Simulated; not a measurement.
C₂H₄ beside HCN: relaxation of the pair.

The input file, in.yaml:

```yaml
crystal:
  periodic: [false, false, false]
  atoms:
    - {symbol: C, position_ang: [0.255353, 0.767647, -1.104930]}
    - {symbol: C, position_ang: [-0.325845, -0.429264, -1.288618]}
    - {symbol: H, position_ang: [-0.339368, 1.684001, -0.955242]}
    - {symbol: H, position_ang: [1.351654, 0.885830, -1.106407]}
    - {symbol: H, position_ang: [0.268901, -1.343709, -1.449322]}
    - {symbol: H, position_ang: [-1.422224, -0.546046, -1.297100]}
    - {symbol: C, position_ang: [0.069450, -0.336649, 2.376016]}
    - {symbol: N, position_ang: [0.110271, -0.489553, 3.532976]}
    - {symbol: H, position_ang: [0.031708, -0.192357, 1.292529]}
basis:
  gaussian: {orbitals: def2-TZVP}
hamiltonian: {xc: pbe0, dispersion: d4}
relax: {f_tol: 0.005, max_steps: 200}
```

Run by:

```bash
dft run in.yaml --threads 4 --pin off --events-out ev --progress --plain --max-ram 9574MiB
```

What the program printed:

```
Functional definition: PBE0
  name "PBE0"
  cite "Adamo & Barone, J. Chem. Phys. 110, 6158 (1999) doi:10.1063/1.478522"
  cite "Perdew, Burke & Ernzerhof, Phys. Rev. Lett. 77, 3865 (1996) doi:10.1103/PhysRevLett.77.3865"
  parent pbe
  parameter a = 0.25
  parameter kappa = 0.804
  parameter beta = 0.06672455060314922
  exchange = (1 - a)*pbe_x(kappa = kappa, mu = beta*pi^2/3) + a*exact_x
  correlation = pbe_c(beta = beta)
915 factors; their error is unknown
mean field evaluation 1: about -4669.1333 eV, gradient 5.8e1 eV
mean field evaluation 2: about -4662.7365 eV, gradient 7.7e1 eV
mean field evaluation 4: about -4676.4962 eV, gradient 3.0e0 eV
mean field evaluation 8: about -4676.5190 eV, gradient 3.3e-2 eV
mean field evaluation 16: about -4676.5180 eV, gradient 6.1e-5 eV
mean field -4676.51802082 eV, -171.8588674073 hartree, gradient 6.1e-5 eV, S^2 0.000000; 0 other end points of the search recorded, 0 dependent functions left out
the calculation of the forces begins
reference -4676.51804836 eV, -171.8588684193 hartree; 15, 15 occupied and 139, 139 virtual orbitals, 915 factors
relax step   1: F+E_penalty+E_count = -4676.60155124 eV  Δ(F+E_penalty+E_count) = +0.000e0 eV  max|allowed force component| = 2.520e0 eV/Å  Δτ_max = 0.0000 Å  (27 SCF iters, accepted)
these checks for a lower state are left out or cut short: starts, cluster_reference, orbital_swaps, neighbouring_geometries, increment
915 factors; their error is unknown
mean field -4676.58186145 eV, -171.8612135071 hartree, gradient 1.2e-5 eV, S^2 0.000000; 0 other end points of the search recorded, 0 dependent functions left out
the calculation of the forces begins
reference -4676.58188887 eV, -171.8612145151 hartree; 15, 15 occupied and 139, 139 virtual orbitals, 915 factors
relax step   2: F+E_penalty+E_count = -4676.66546487 eV  Δ(F+E_penalty+E_count) = -6.391e-2 eV  max|allowed force component| = 3.341e-1 eV/Å  Δτ_max = 0.0207 Å  (32 SCF iters, accepted)
these checks for a lower state are left out or cut short: starts, cluster_reference, orbital_swaps, neighbouring_geometries, increment
915 factors; their error is unknown
mean field -4676.58373142 eV, -171.8612822274 hartree, gradient 1.3e-5 eV, S^2 0.000000; 0 other end points of the search recorded, 0 dependent functions left out
the calculation of the forces begins
reference -4676.58375883 eV, -171.8612832348 hartree; 15, 15 occupied and 139, 139 virtual orbitals, 915 factors
relax step   3: F+E_penalty+E_count = -4676.66673736 eV  Δ(F+E_penalty+E_count) = -1.272e-3 eV  max|allowed force component| = 9.326e-2 eV/Å  Δτ_max = 0.0212 Å  (31 SCF iters, accepted)
these checks for a lower state are left out or cut short: starts, cluster_reference, orbital_swaps, neighbouring_geometries, increment
915 factors; their error is unknown
mean field evaluation 32: about -4676.5819 eV, gradient 7.5e-1 eV
mean field -4676.58458488 eV, -171.8613135913 hartree, gradient 1.3e-5 eV, S^2 0.000000; 0 other end points of the search recorded, 0 dependent functions left out
the calculation of the forces begins
reference -4676.58461229 eV, -171.8613145987 hartree; 15, 15 occupied and 139, 139 virtual orbitals, 915 factors
relax step   4: F+E_penalty+E_count = -4676.66798841 eV  Δ(F+E_penalty+E_count) = -1.251e-3 eV  max|allowed force component| = 2.103e-2 eV/Å  Δτ_max = 0.0146 Å  (32 SCF iters, accepted)
these checks for a lower state are left out or cut short: starts, cluster_reference, orbital_swaps, neighbouring_geometries, increment
915 factors; their error is unknown
mean field -4676.58462200 eV, -171.8613149557 hartree, gradient 1.3e-5 eV, S^2 0.000000; 0 other end points of the search recorded, 0 dependent functions left out
the calculation of the forces begins
reference -4676.58464942 eV, -171.8613159632 hartree; 15, 15 occupied and 139, 139 virtual orbitals, 915 factors
relax step   5: F+E_penalty+E_count = -4676.66799900 eV  Δ(F+E_penalty+E_count) = -1.059e-5 eV  max|allowed force component| = 3.837e-3 eV/Å  Δτ_max = 0.0042 Å  (33 SCF iters, accepted)
915 factors; their error is unknown
mean field evaluation 64: about -4676.5846 eV, gradient 1.0e-2 eV
mean field -4676.58462200 eV, -171.8613149557 hartree, gradient 1.3e-5 eV, S^2 0.000000; 1 other end points of the search recorded, 0 dependent functions left out
the calculation of the forces begins
reference -4676.58464942 eV, -171.8613159632 hartree; 15, 15 occupied and 139, 139 virtual orbitals, 915 factors
Total energy: -4676.66802641 eV, -171.8643800113 hartree
Atom 0 at     0.252778     0.763816    -1.117828 Å, force     0.001486     0.002808     0.000949 eV/Å
Atom 1 at    -0.320263    -0.419191    -1.283907 Å, force    -0.001527    -0.003837    -0.001067 eV/Å
Atom 2 at    -0.333470     1.665499    -0.975006 Å, force     0.000350     0.000545    -0.001460 eV/Å
Atom 3 at     1.331341     0.880812    -1.129897 Å, force    -0.000059     0.000469     0.000435 eV/Å
Atom 4 at     0.265719    -1.319122    -1.438495 Å, force    -0.000423     0.000522    -0.000622 eV/Å
Atom 5 at    -1.399089    -0.534344    -1.284569 Å, force     0.000475    -0.000159     0.001546 eV/Å
Atom 6 at     0.066778    -0.342788     2.386207 Å, force     0.000237     0.000537     0.000080 eV/Å
Atom 7 at     0.102385    -0.499794     3.520981 Å, force    -0.000247    -0.000562     0.000034 eV/Å
Atom 8 at     0.033722    -0.194987     1.322416 Å, force    -0.000292    -0.000324     0.000105 eV/Å
Dipole moment:    -0.022960     0.104269    -0.747993 e Å
```

Hardware: 4 CPU threads of an Arm Neoverse V1, shared host. Wall time about 8 s.
